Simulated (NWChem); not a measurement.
# C2H2F2 (vinylidene fluoride): PBE/def2-SVP

Aim: the vertical ionisation energy of C2H2F2 (vinylidene fluoride) at PBE/def2-SVP, from 2 runs. 

The results are computed with NWChem 7.3.0.

**Measured values to compare with.**

NIST CCCBDB quotes, for the gas: dipole moment 1.38 D.

The runs below are set against these values where they give the same quantity.

**1. The system as given**

C2H2F2 has 6 atoms, charge 0, and is taken as a singlet. SMILES: `C=C(F)F`. Geometry: relaxed at PBE0-D4/def2-TZVP.

Bond lengths: C1–C2 1.315 Å, C2–F3 1.313 Å, C2–F4 1.313 Å, C1–H5 1.079 Å, C1–H6 1.079 Å. Angles: C1–C2–F3 125.2°, C1–C2–F4 125.2°, F3–C2–F4 109.6°, C2–C1–H5 119.7°, C2–C1–H6 119.7°, H5–C1–H6 120.6°.

**2. The energy at PBE/def2-SVP**

Input file a.nw:

```
start a
title "C2H2F2 energy"
memory stack 880 mb heap 220 mb global 1100 mb
charge 0

geometry noautosym nocenter noautoz
  C    -0.115900    0.471000   -0.544400
  C     0.105000   -0.394600    0.420100
  F    -0.454900   -0.363600    1.607600
  F     0.919200   -1.422100    0.343000
  H     0.394200    0.360600   -1.488400
  H    -0.805600    1.284800   -0.384200
end

basis spherical bse
  * library def2-SVP
end

dft
  xc xpbe96 cpbe96
  mult 1
  grid lebedev 35 6
  convergence energy 1e-08
  maxiter 100
  mulliken
  noprint "final vectors analysis"
end

task dft energy
```

Command:

```console
$ nwchem a.nw > a.out
```

What it wrote:

```text
[...]
          Wavefunction type:  closed shell.
          No. of atoms     :     6
          No. of electrons :    32
[...]
          Charge           :     0
          Spin multiplicity:     1
[...]
          AO basis - number of functions:    66
[...]
              XC Information
              --------------
          PerdewBurkeErnzerhof Exchange Functional  1.000
            Perdew 1991 LDA Correlation Functional  1.000 local
           PerdewBurkeErnz. Correlation Functional  1.000 non-local
[...]
 d= 0,ls=0.0,diis     1   -276.4527212123 -3.95D+02  2.51D-02  1.05D+00     0.4
[...]
 d= 0,ls=0.0,diis    11   -276.5702718148 -5.05D-10  1.00D-07  8.09D-11     3.1
         Total DFT energy =     -276.570271814774
      One electron energy =     -616.077686311527
           Coulomb energy =      253.443190294959
    Exchange-Corr. energy =      -32.188975990729
 Nuclear repulsion energy =      118.253200192523
[...]
      Total Density - Mulliken Population Analysis
     ---------------------------------------------
    Atom       Charge   Shell Charges
 -----------   ------   -------------------------------------------------------
    1 C    6     6.15   1.98  0.88  0.24  2.15  0.88  0.02
    2 C    6     5.72   1.98  0.92  0.07  1.99  0.62  0.13
    3 F    9     9.12   1.99  1.14  0.75  3.35  1.87  0.01
    4 F    9     9.12   1.99  1.14  0.75  3.35  1.87  0.01
    5 H    1     0.95   0.73  0.19  0.03
    6 H    1     0.95   0.73  0.19  0.03
[...]
```

Run time: 3.9 s. Hardware: 1 thread of Intel Xeon 6975P-C (Granite Rapids), shared host; peak memory 0.1 GiB.

**3. The doublet cation**

Input file mol.nw:

```
start mol
memory total 2200 mb
charge 1
geometry units angstroms noautosym nocenter noautoz
 C       -0.115900       0.471000      -0.544400
 C        0.105000      -0.394600       0.420100
 F       -0.454900      -0.363600       1.607600
 F        0.919200      -1.422100       0.343000
 H        0.394200       0.360600      -1.488400
 H       -0.805600       1.284800      -0.384200
end
basis "ao basis" spherical bse
 * library def2-SVP
end
dft
 xc xpbe96 cpbe96
 mult 2
 grid lebedev 35 6
 convergence energy 1e-08
 iterations 100
 mulliken
 print low
end
task dft energy
```

Command:

```console
$ nwchem mol.nw > mol.out
```

What it wrote:

```text
[...]
 d= 0,ls=0.0,diis     1   -275.9752153197 -3.94D+02  2.30D-02  5.60D-01     0.5
[...]
 d= 0,ls=0.0,diis    13   -276.1944594192 -4.74D-10  1.47D-07  5.20D-10     4.3
[...]
         Total DFT energy =     -276.194459419246
      One electron energy =     -606.262224190726
           Coulomb energy =      243.624851400299
    Exchange-Corr. energy =      -31.810286821342
 Nuclear repulsion energy =      118.253200192523
[...]
      Total Density - Mulliken Population Analysis
     ---------------------------------------------
    Atom       Charge   Shell Charges
 -----------   ------   -------------------------------------------------------
    1 C    6     5.89   1.99  0.96  0.27  2.05  0.61  0.02
    2 C    6     5.57   1.99  0.97  0.06  1.93  0.49  0.14
    3 F    9     8.96   1.99  1.17  0.74  3.30  1.74  0.01
    4 F    9     8.96   1.99  1.17  0.74  3.30  1.74  0.01
    5 H    1     0.81   0.70  0.08  0.03
    6 H    1     0.81   0.70  0.08  0.03
[...]
      <S2> =      0.7516 (Exact =     0.7500)
[...]
```

Run time: 5.1 s. Hardware: 1 thread of Intel Xeon 6975P-C (Granite Rapids), shared host; peak memory 0.1 GiB.

**4. What came out**

At PBE/def2-SVP:

| quantity | value |
| --- | --- |
| singlet C2H2F2: total energy | -276.57027 Eh |
| singlet C2H2F2: dipole moment | 0.84 D |
| doublet cation: total energy | -276.19446 Eh |
| doublet cation: ⟨S²⟩ | 0.752 |
| vertical ionisation energy (to the doublet cation) | 10.226 eV |

Removing an electron at fixed nuclei costs 10.23 eV (236 kcal/mol). At PBE/def2-SVP: Experiment gives 1.38 D for the dipole moment (NIST CCCBDB), so the computed value is 0.54 D (39 %) too low. Mulliken charges (doublet cation) run from +0.04 on F3 to +0.43 on C2.
